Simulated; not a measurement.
**SiH4O (singlet): one geometry, many settings at distance O1–H3 along a hydrogen transfer = 1.672 Å**

What do other methods and options give for SiH4O (singlet) at this geometry, and how long do they take?

Method: the settings change from run to run; program: unnamed code, Gaussian basis.

8 further runs of the same task are left out: 1 for a mislabelled method, 6 that didn't finish, 1 set aside as unsound or not needed.

### Step 1. The system

The geometry derives from fragments relaxed apart (PBE0/def2-TZVP) and kept rigid, so it is no stationary point. A hydrogen atom is moved between rigid fragments.

6 atoms, charge 0, spin multiplicity 1.

Atoms are counted from 1 here; the program's logs count them from 0.

Bond lengths: O1–H2 0.960 Å, H3–Si4 1.440 Å, Si4–H5 1.526 Å, Si4–H6 1.526 Å. Angles: H3–Si4–H5 113.7°, H3–Si4–H6 113.7°, H5–Si4–H6 91.2°.

### Step 2. CCSD/cc-pVDZ

The input, in.yaml:

```yaml
crystal:
  periodic: [false, false, false]
  atoms:
    - {symbol: O, position_ang: [-2.002291, 0.017219, 0.000000]}
    - {symbol: H, position_ang: [-2.251601, 0.943795, 0.000000]}
    - {symbol: H, position_ang: [-0.330291, 0.017219, 0.000000]}
    - {symbol: Si, position_ang: [1.109709, 0.017219, 0.000000]}
    - {symbol: H, position_ang: [1.721889, -0.857065, 1.090012]}
    - {symbol: H, position_ang: [1.721889, -0.857065, -1.090012]}
basis:
  gaussian: {orbitals: cc-pVDZ}
magnetization: {spin_polarized: false}
hamiltonian: {xc: {name: r2SCAN}}
correlation: {method: ccsd, electrons: all}
accuracy: high
scf: {lower_state_search: off}
```

Launch:

```sh
$ dft run in.yaml --threads 1 --pin off --events-out ev --progress --plain --max-ram 2393MiB
```

Output, cut to the lines that bear on the results:

```text
Functional definition: r2SCAN
  name "r2SCAN"
  cite "Furness, Kaplan, Ning, Perdew & Sun, J. Phys. Chem. Lett. 11, 8208 (2020) doi:10.1021/acs.jpclett.0c02405"
  cite "Furness, Kaplan, Ning, Perdew & Sun, J. Phys. Chem. Lett. 11, 9248 (2020) doi:10.1021/acs.jpclett.0c03077"
  parent r2scan
[...]
1102 factors; integrals over basis functions are off by at most 1.5e-8 eV
[...]
mean field -9982.93515884 eV, -366.8661004108 hartree, gradient 7.7e-8 eV, S^2 0.000000; 0 other end points of the search recorded, 0 dependent functions left out
reference -9955.54675132 eV, -365.8595949992 hartree; 13, 13 occupied and 39, 39 virtual orbitals, 1102 factors
second order -10.81436024 eV of doubles, -0.47977228 eV of singles
cycle   1  -10.28129529 eV  change   -7.0e-1 eV  update   1.2e-1
[...]
cycle  30  -11.29037893 eV  change    1.4e-9 eV  update   1.5e-9
WARN: these amplitudes may be one of several solutions (largest doubles amplitude 0.42, level shift 4.66 eV)
Total energy: -9966.83713025 eV, -366.2745087720 hartree
Checks for a lower state left out: stability, starts, cluster_reference, orbital_swaps, neighbouring_geometries, increment
```

Wall time 6.5 s (1 thread of Arm Neoverse V1, shared host).

From the report: correlation -11.2904 eV; T1 0.019; largest double amplitude 0.42. The orbitals are Kohn-Sham ones, so correlation energy and T1 don't compare with those on Hartree-Fock orbitals. The report flags that the cluster equations may have other roots.

### Step 3. BCCD(T) on RHF/6-31G*

Changes to in.yaml since step 2:

```diff
@@ -10,7 +10,4 @@
 basis:
-  gaussian: {orbitals: cc-pVDZ}
+  gaussian: {orbitals: "6-31G*"}
 magnetization: {spin_polarized: false}
-hamiltonian: {xc: {name: r2SCAN}}
-correlation: {method: ccsd, electrons: all}
-accuracy: high
-scf: {lower_state_search: off}
+correlation: {method: bccd_t, electrons: outside_noble_gas}
```

The command is unchanged.

Output, cut to the lines that bear on the results:

```text
Functional definition: HF
  name "HF"
  cite "Fock, Z. Phys. 61, 126 (1930) doi:10.1007/BF01340294"
  parent pbe
[...]
418 factors; integrals over basis functions are off by at most 7.4e-4 eV
[...]
mean field -9955.30294725 eV, -365.8506353649 hartree, gradient 2.6e-6 eV, S^2 0.000000; 1 other end points of the search recorded, 0 dependent functions left out; unrestricted orbitals would lower it
unrestricted determinant -9958.36612102 eV, -365.9632049247 hartree, S^2 0.9928
6 core orbitals not correlated: weight in the atoms' cores, before any rotation towards them, 1.000 or more for the frozen orbitals, at most 0.000 for the correlated occupied ones
reference -9955.30294725 eV, -365.8506353649 hartree; 7, 7 occupied and 29, 29 virtual orbitals, 418 factors
second order -8.50683323 eV of doubles, -0.00000000 eV of singles
cycle   1  -8.41349455 eV  change   -3.6e-1 eV  update   1.7e-1
[...]
cycle  15  -9.42771382 eV  change   -1.5e-5 eV  update   4.8e-6
perturbative correction -0.66686288 eV, -0.0245067589 hartree
WARN: these amplitudes may be one of several solutions (largest doubles amplitude 0.44, level shift 1.54 eV)
Total energy: -9965.39752396 eV, -366.2216042163 hartree
```

Wall time 0.9 s (1 thread of Arm Neoverse V1, shared host).

From the report: correlation -10.0946 eV; largest double amplitude 0.44. The report flags that the cluster equations may have other roots.

### Step 4. BCCD(T) on RHF/cc-pVDZ

Changes to in.yaml since step 3:

```diff
@@ -10,4 +10,5 @@
 basis:
-  gaussian: {orbitals: "6-31G*"}
+  gaussian: {orbitals: cc-pVDZ}
 magnetization: {spin_polarized: false}
 correlation: {method: bccd_t, electrons: outside_noble_gas}
+scf: {lower_state_search: light}
```

Launched as before.

Output, cut to the lines that bear on the results:

```text
Functional definition: HF
  name "HF"
  cite "Fock, Z. Phys. 61, 126 (1930) doi:10.1007/BF01340294"
  parent pbe
[...]
483 factors; integrals over basis functions are off by at most 1.5e-3 eV
[...]
mean field -9956.14475453 eV, -365.8815712115 hartree, gradient 1.3e-6 eV, S^2 0.000000; 1 other end points of the search recorded, 0 dependent functions left out; unrestricted orbitals would lower it
unrestricted determinant -9959.20509156 eV, -365.9940365230 hartree, S^2 0.9929
6 core orbitals not correlated: weight in the atoms' cores, before any rotation towards them, 1.000 or more for the frozen orbitals, at most 0.000 for the correlated occupied ones
reference -9956.14475453 eV, -365.8815712115 hartree; 7, 7 occupied and 39, 39 virtual orbitals, 483 factors
second order -9.43593045 eV of doubles, -0.00000000 eV of singles
cycle   1  -9.44666973 eV  change   -4.5e-1 eV  update   1.8e-1
[...]
cycle  16  -10.48620419 eV  change   -5.5e-7 eV  update   3.6e-6
perturbative correction -0.74508466 eV, -0.0273813561 hartree
WARN: these amplitudes may be one of several solutions (largest doubles amplitude 0.43, level shift 1.42 eV)
Total energy: -9967.37604337 eV, -366.2943134637 hartree
```

Run time: 1.4 s. Hardware: 1 thread of Arm Neoverse V1, shared host.

From the report: correlation -11.2313 eV; largest double amplitude 0.43. The report flags that the cluster equations may have other roots.

### Step 5. CCSD on UHF/cc-pVDZ

Changes to in.yaml since step 4:

```diff
@@ -11,4 +11,5 @@
   gaussian: {orbitals: cc-pVDZ}
-magnetization: {spin_polarized: false}
-correlation: {method: bccd_t, electrons: outside_noble_gas}
-scf: {lower_state_search: light}
+magnetization: {spin_polarized: true, initial_magnetization: 0}
+correlation: {method: ccsd, electrons: outside_noble_gas, diis_vectors: 2}
+scf: {omitted_lower_state_checks: [cluster_reference]}
+output: {forces: true}
```

The command is unchanged.

Output, cut to the lines that bear on the results:

```text
Functional definition: HF
  name "HF"
  cite "Fock, Z. Phys. 61, 126 (1930) doi:10.1007/BF01340294"
  parent pbe
[...]
483 factors; integrals over basis functions are off by at most 1.5e-3 eV
[...]
mean field -9959.20509156 eV, -365.9940365231 hartree, gradient 1.4e-6 eV, S^2 0.992858; 12 other end points of the search recorded, 0 dependent functions left out
6 core orbitals not correlated: weight in the atoms' cores, before any rotation towards them, 1.000 or more for the frozen orbitals, at most 0.000 for the correlated occupied ones
reference -9959.20509156 eV, -365.9940365231 hartree; 7, 7 occupied and 39, 39 virtual orbitals, 483 factors
second order -6.86001274 eV of doubles, -0.00000000 eV of singles
cycle   1  -7.65042490 eV  change   -7.9e-1 eV  update   7.0e-2
[...]
cycle  45  -8.00814056 eV  change    5.3e-8 eV  update   1.5e-7
[...]
Total energy: -9967.21323212 eV, -366.2883302607 hartree
Atom 0 at    -2.002291     0.017219     0.000000 Å, force    -0.378564    -1.240987    -0.000000 eV/Å
Atom 1 at    -2.251601     0.943795     0.000000 Å, force    -0.030403     1.069275    -0.000000 eV/Å
Atom 2 at    -0.330291     0.017219     0.000000 Å, force    -1.173473     0.258299    -0.000000 eV/Å
Atom 3 at     1.109709     0.017219     0.000000 Å, force     2.423159    -1.411388     0.000000 eV/Å
Atom 4 at     1.721889    -0.857065     1.090012 Å, force    -0.420359     0.662401     0.275685 eV/Å
Atom 5 at     1.721889    -0.857065    -1.090012 Å, force    -0.420359     0.662401    -0.275685 eV/Å
Dipole moment:    -0.093383     0.411678    -0.000000 e Å
Checks for a lower state left out: cluster_reference
```

Run time: 11 s. Hardware: 1 thread of Arm Neoverse V1, shared host.

From the report: ⟨S²⟩ of the determinant 0.993 (pure singlet: 0.00); correlation -8.0081 eV; T1 0.021; largest double amplitude 0.05. The determinant is far from a pure spin state, so its energy mixes those of several spin states (harmless only where they are near-degenerate, as at dissociation).

### Step 6. The runs in one table

 † marks a result that the program doubts.

```
                              level         correlated  functions  energy (eV)   time
CCSD/cc-pVDZ (on r2SCAN orbitals) †                all         52   -9966.8371  6.5 s
            BCCD(T) on RHF/6-31G* †  outside noble gas         42   -9965.3975  0.9 s
           BCCD(T) on RHF/cc-pVDZ †  outside noble gas         52   -9967.3760  1.4 s
                CCSD on UHF/cc-pVDZ  outside noble gas         52   -9967.2132   11 s
```

### Step 7. Outcome

| quantity | value |
| --- | --- |
| runs | 4 |
| quickest | BCCD(T) on RHF/6-31G* †, 0.9 s |
| slowest | CCSD on UHF/cc-pVDZ, 11 s |

What this shows: Total energies in different bases, with other cores or another treatment of relativity can't be set against each other. CCSD on UHF/cc-pVDZ took 12 times as long as BCCD(T) on RHF/6-31G* †; the jobs differ in more than the method.
